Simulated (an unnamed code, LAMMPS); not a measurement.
## fcc Ca, surface energy (computed: mean of the (100), (110) and (111) faces)

Reference value: 0.5 J/m² (measured, temperature not stated, estimated from liquid surface tension; average face; as tabulated in Galanakis et al. (2002), arXiv:cond-mat/0110236).

### Question
Put these levels in order of the surface energy (computed: mean of the (100), (110) and (111) faces) that they give for fcc Ca, smallest first: LDA (unnamed code), Morse jacobson2022 (LAMMPS), PBE (unnamed code).

### Answer
PBE (0.49 J/m²), LDA (0.58 J/m²), Morse jacobson2022 (1.00 J/m²)

Differences against the reference: Morse jacobson2022 +100 %, LDA +16.0 %, PBE -2.0 %.

Computed faces are unreconstructed. Each level is taken at its own relaxed cell. The unnamed code's density-functional and Hartree–Fock values are scalar-relativistic unless marked +SOC, with PAW data made under PBE.

Empirical potentials (Morse jacobson2022) are fitted to chosen data, which need not cover the solid at hand: agreement can be built in, and what lay outside the fit can be far off.

Differences are worked out from the printed values.
